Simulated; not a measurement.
According to PBE (plane waves, PAW), Pt in the fcc (Cu type) structure (Fm-3m) relaxes to a = 3.970 Å. Pt has 12 nearest neighbours from 2.81 Å (cuboctahedral).

Electronic character: metallic (no gap).

Measured, for comparison: a (Å) 3.913 [static lattice; 0 K; as given in Daniel Mejia-Rodriguez, S. B. Trickey, Physical review. B. (2018), arXiv:1807.09216] against 3.970. The calculation is for a static lattice.

The PBE relaxation kept the symmetry of its start. The run is not spin-polarised. Scalar-relativistic: spin–orbit coupling is off unless named, which matters more the heavier the elements.

Potentials: the earlier of the program's two PAW sets.
